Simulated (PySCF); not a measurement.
Computed with M06-2X/def2-TZVP // B3LYP-D3(BJ)/def2-SVP (PySCF 2.14.0).

```python
import json, numpy as np
from pyscf import gto, dft
from fastk import lowrank_exchange
atoms = """
C     -0.022732     0.056840     0.000000
N      1.009707     0.575283    -0.000004
H     -0.986975    -0.427358     0.000004
"""
def scf(charge, spin, dm0=None):
    mol = gto.M(atom=atoms, basis='def2-tzvp', ecp={}, charge=charge, spin=spin, verbose=4, max_memory=10080)
    mf = dft.KS(mol, xc='m062x').density_fit(auxbasis="def2-universal-jkfit")
    mf.grids.level = 4
    mf.conv_tol = 1e-8
    mf.max_cycle = 60
    mf.kernel(dm0)
    if not mf.converged:
        mf = mf.newton().run(mf.mo_coeff, mf.mo_occ).undo_soscf()
    return mf
mf = scf(0, 0)
lowrank_exchange(mf)  # same exchange matrices as the stock routine, built faster for response steps
e, occ = np.ravel(mf.mo_energy), np.ravel(mf.mo_occ)
ev = 27.211386245988
occupied, empty = np.sort(e[occ > 0]) * ev, np.sort(e[occ == 0]) * ev
print("highest occupied levels (eV):", np.round(occupied[-6:], 3))
print("lowest empty levels (eV):", np.round(empty[:6], 3))
res = dict(converged=bool(mf.converged), energy=mf.e_tot, dispersion=float(mf.get_dispersion()) if mf.do_disp() else 0.0, nlc=bool(mf.do_nlc()), nao=mf.mol.nao, cycles=mf.cycles,
           occupied=occupied[-8:].tolist(), empty=empty[:8].tolist(), dipole=mf.dip_moment().tolist(), s2=float(mf.spin_square()[0]),
           mulliken=mf.mulliken_pop(verbose=3)[1].tolist(), meta_lowdin=mf.mulliken_meta(verbose=3)[1].tolist())
mf.grids = dft.gen_grid.Grids(mf.mol).set(level=2).build()  # coarser grid for the response steps
for singlet, n in ((True, 6), (False, 3)):
    td = mf.TDA(); td.singlet = singlet; td.nstates = n; td.conv_tol = 1e-4; td.kernel(); td.analyze(verbose=3)
    res["singlets" if singlet else "triplets"] = dict(e=(td.e * ev).tolist(), converged=np.ravel(td.converged).tolist(), f=td.oscillator_strength().tolist() if singlet else None)
dm = mf.make_rdm1()
res["vertical"] = []
for charge, spin in [(1, 1)]:
    ion = scf(charge, spin, np.array([dm / 2, dm / 2]) if dm.ndim == 2 else dm.sum(0))
    res["vertical"].append(dict(charge=charge, spin=spin, energy=ion.e_tot, converged=bool(ion.converged), s2=float(ion.spin_square()[0]), homo=float(np.ravel(ion.mo_energy)[np.ravel(ion.mo_occ) > 0].max() * ev)))
json.dump(res, open("result.json", "w"))
```

Output (fastk is a local helper that only speeds up exchange builds; the second block of atomic charges is the meta-Löwdin one):

```
nuclear repulsion = 23.8383876490029
number of shells = 26
number of NR pGTOs = 100
number of NR cGTOs = 68
basis = def2-tzvp
ecp = {}

******** <class 'pyscf.df.df_jk.DFRKS'> ********
method = DFRKS
initial guess = minao
damping factor = 0
level_shift factor = 0
DIIS = <class 'pyscf.scf.diis.CDIIS'>
diis_start_cycle = 1
diis_space = 8
diis_damp = 0
SCF conv_tol = 1e-08
SCF conv_tol_grad = None
SCF max_cycles = 60
direct_scf = False
XC library pyscf.dft.libxc version 7.1.2
    S. Lehtola, C. Steigemann, M. J. T. Oliveira, and M. A. L. Marques,  SoftwareX 7, 1–5 (2018)
XC functionals = m062x
    Y. Zhao and D. G. Truhlar,  Theor. Chem. Acc. 120, 215 (2008)
    Y. Zhao and D. G. Truhlar,  Theor. Chem. Acc. 120, 215 (2008)
radial grids:
    Treutler-Ahlrichs [JCP 102, 346 (1995); DOI:10.1063/1.469408] (M4) radial grids

becke partition: Becke, JCP 88, 2547 (1988); DOI:10.1063/1.454033
grids dens level: 4
symmetrized grids: False
small_rho_cutoff = 0
Initial guess from minao.
tot grids = 72192
******** <class 'pyscf.df.df.DF'> ********
auxbasis = def2-universal-jkfit
init E= -93.5002256635962
  HOMO = -0.397538659948019  LUMO = -0.00687333886654716  gap/eV = 10.63054
cycle= 1 E= -93.3838259897835  delta_E= 0.116  |g|= 0.376  |ddm|=  1.4
  HOMO = -0.373262411742836  LUMO = 0.0373035825649618  gap/eV = 11.17207
cycle= 2 E= -93.3154756094922  delta_E= 0.0684  |g|= 0.71  |ddm|= 0.544
  HOMO = -0.428848336313472  LUMO = 0.0476517716146843  gap/eV = 12.96623
cycle= 3 E= -93.423628355732  delta_E= -0.108  |g|= 0.0274  |ddm|= 0.321
  HOMO = -0.434000351365172  LUMO = 0.0489823812726805  gap/eV = 13.14263
cycle= 4 E= -93.4238447670794  delta_E= -0.000216  |g|= 0.00618  |ddm|= 0.0295
  HOMO = -0.432013416996907  LUMO = 0.0504414766171231  gap/eV = 13.12827
cycle= 5 E= -93.4238552002712  delta_E= -1.04e-05  |g|= 0.00224  |ddm|= 0.00671
  HOMO = -0.432680330503198  LUMO = 0.0499238420105232  gap/eV = 13.13233
cycle= 6 E= -93.4238564194618  delta_E= -1.22e-06  |g|= 0.000493  |ddm|= 0.00221
  HOMO = -0.432650993384121  LUMO = 0.049927563605201  gap/eV = 13.13163
cycle= 7 E= -93.4238564791555  delta_E= -5.97e-08  |g|= 3.98e-05  |ddm|= 0.00052
  HOMO = -0.432653686421511  LUMO = 0.0499266154377139  gap/eV = 13.13168
cycle= 8 E= -93.4238564794875  delta_E= -3.32e-10  |g|= 2.98e-06  |ddm|= 4.32e-05
  HOMO = -0.432653407326499  LUMO = 0.049927060135305  gap/eV = 13.13168
Extra cycle  E= -93.4238564794874  delta_E= 8.53e-14  |g|= 3.26e-06  |ddm|= 6.78e-06
converged SCF energy = -93.4238564794874
highest occupied levels (eV): [-288.312  -28.052  -18.634  -12.662  -11.773  -11.773]
lowest empty levels (eV): [1.359 1.359 2.029 3.403 6.933 6.933]
Dipole moment(X, Y, Z, Debye): -2.74324, -1.37753,  0.00001
 ** Mulliken atomic charges  **
charge of    0C =     -0.19760
charge of    1N =     -0.00204
charge of    2H =      0.19964
 ** Mulliken atomic charges  **
charge of    0C =     -0.02074
charge of    1N =     -0.16742
charge of    2H =      0.18816
tot grids = 27576

******** <class 'pyscf.tdscf.rks.TDA'> for <class 'pyscf.df.df_jk.DFRKS'> ********
nstates = 6 singlet
deg_eia_thresh = 1.000e-03
wfnsym = None
conv_tol = 0.0001
eigh lindep = 1e-12
eigh level_shift = 0
eigh max_cycle = 100

Excitation energies (eV)
[ 7.16190026  8.38812165  8.38819946  9.22375185  9.22385143 10.44519372]

** Singlet excitation energies and oscillator strengths **
Excited State   1:      7.16190 eV    173.12 nm  f=0.0000
Excited State   2:      8.38812 eV    147.81 nm  f=0.0000
Excited State   3:      8.38820 eV    147.81 nm  f=0.0000
Excited State   4:      9.22375 eV    134.42 nm  f=0.0209
Excited State   5:      9.22385 eV    134.42 nm  f=0.0209
Excited State   6:     10.44519 eV    118.70 nm  f=0.0156

******** <class 'pyscf.tdscf.rks.TDA'> for <class 'pyscf.df.df_jk.DFRKS'> ********
nstates = 3 triplet
deg_eia_thresh = 1.000e-03
wfnsym = None
conv_tol = 0.0001
eigh lindep = 1e-12
eigh level_shift = 0
eigh max_cycle = 100

Excitation energies (eV)
[6.54379437 7.16190026 7.58403466]

** Triplet excitation energies and oscillator strengths **
Excited State   1:      6.54379 eV    189.47 nm  f=0.0000
Excited State   2:      7.16190 eV    173.12 nm  f=0.0000
Excited State   3:      7.58403 eV    163.48 nm  f=0.0000

nuclear repulsion = 23.8383876490029
number of shells = 26
number of NR pGTOs = 100
number of NR cGTOs = 68
basis = def2-tzvp
ecp = {}

******** <class 'pyscf.df.df_jk.DFUKS'> ********
method = DFUKS
initial guess = minao
damping factor = 0
level_shift factor = 0
DIIS = <class 'pyscf.scf.diis.CDIIS'>
diis_start_cycle = 1
diis_space = 8
diis_damp = 0
SCF conv_tol = 1e-08
SCF conv_tol_grad = None
SCF max_cycles = 60
direct_scf = False
number electrons alpha = 7  beta = 6
XC library pyscf.dft.libxc version 7.1.2
    S. Lehtola, C. Steigemann, M. J. T. Oliveira, and M. A. L. Marques,  SoftwareX 7, 1–5 (2018)
XC functionals = m062x
    Y. Zhao and D. G. Truhlar,  Theor. Chem. Acc. 120, 215 (2008)
    Y. Zhao and D. G. Truhlar,  Theor. Chem. Acc. 120, 215 (2008)
radial grids:
    Treutler-Ahlrichs [JCP 102, 346 (1995); DOI:10.1063/1.469408] (M4) radial grids

becke partition: Becke, JCP 88, 2547 (1988); DOI:10.1063/1.454033
grids dens level: 4
symmetrized grids: False
small_rho_cutoff = 0
tot grids = 72192
******** <class 'pyscf.df.df.DF'> ********
auxbasis = def2-universal-jkfit
init E= -93.4238564794873
  alpha nocc = 7  HOMO = -0.432653436258943  LUMO = 0.0499268912346806

WARN: beta  nocc = 6  HOMO -0.432654399376921 >= LUMO -0.432653436258945

WARN: HOMO -0.432653436258943 >= LUMO -0.432653436258945

cycle= 1 E= -92.8670480652701  delta_E= 0.557  |g|= 0.303  |ddm|= 0.372
  alpha nocc = 7  HOMO = -0.933411794111451  LUMO = -0.368761504245757
  beta  nocc = 6  HOMO = -0.909675661700047  LUMO = -0.671755141084272
  HOMO = -0.9096756617  LUMO = -0.671755141084  gap/eV = 6.47415
cycle= 2 E= -92.9061566309474  delta_E= -0.0391  |g|= 0.204  |ddm|= 0.372
  alpha nocc = 7  HOMO = -0.84239187516133  LUMO = -0.297541005952723
  beta  nocc = 6  HOMO = -0.818601573960443  LUMO = -0.578256380037878
  HOMO = -0.81860157396  LUMO = -0.578256380038  gap/eV = 6.54013
cycle= 3 E= -92.920303639829  delta_E= -0.0141  |g|= 0.0691  |ddm|= 0.135
  alpha nocc = 7  HOMO = -0.832511780218996  LUMO = -0.285726251065725
  beta  nocc = 6  HOMO = -0.808241740431483  LUMO = -0.56583238201862
  HOMO = -0.808241740431  LUMO = -0.565832382019  gap/eV = 6.59629
cycle= 4 E= -92.922243763776  delta_E= -0.00194  |g|= 0.0183  |ddm|= 0.0426
  alpha nocc = 7  HOMO = -0.829579205429165  LUMO = -0.282801473237484
  beta  nocc = 6  HOMO = -0.804727889398177  LUMO = -0.561553312742838
  HOMO = -0.804727889398  LUMO = -0.561553312743  gap/eV = 6.61712
cycle= 5 E= -92.9223880712772  delta_E= -0.000144  |g|= 0.00101  |ddm|= 0.0166
  alpha nocc = 7  HOMO = -0.829731288842804  LUMO = -0.282778539338011
  beta  nocc = 6  HOMO = -0.804700968915367  LUMO = -0.561439772550948
  HOMO = -0.804700968915  LUMO = -0.561439772551  gap/eV = 6.61947
cycle= 6 E= -92.922389332714  delta_E= -1.26e-06  |g|= 0.000305  |ddm|= 0.00161
  alpha nocc = 7  HOMO = -0.829743741827523  LUMO = -0.282765354471337
  beta  nocc = 6  HOMO = -0.804673768542447  LUMO = -0.561416459572868
  HOMO = -0.804673768542  LUMO = -0.561416459573  gap/eV = 6.61937
cycle= 7 E= -92.9223894639634  delta_E= -1.31e-07  |g|= 5.94e-05  |ddm|= 0.000444
  alpha nocc = 7  HOMO = -0.829745741703191  LUMO = -0.282768477231716
  beta  nocc = 6  HOMO = -0.80467286966088  LUMO = -0.561420418638662
  HOMO = -0.804672869661  LUMO = -0.561420418639  gap/eV = 6.61924
cycle= 8 E= -92.9223894699607  delta_E= -6e-09  |g|= 1.67e-05  |ddm|= 0.000101
  alpha nocc = 7  HOMO = -0.829744743004141  LUMO = -0.282766321392604
  beta  nocc = 6  HOMO = -0.804670898251466  LUMO = -0.561419907308952
  HOMO = -0.804670898251  LUMO = -0.561419907309  gap/eV = 6.61920
Extra cycle  E= -92.9223894705137  delta_E= -5.53e-10  |g|= 1.06e-05  |ddm|= 2.42e-05
converged SCF energy = -92.9223894705137  <S^2> = 0.75159898  2S+1 = 2.0015983
```

Cost: very roughly 90 core-seconds.
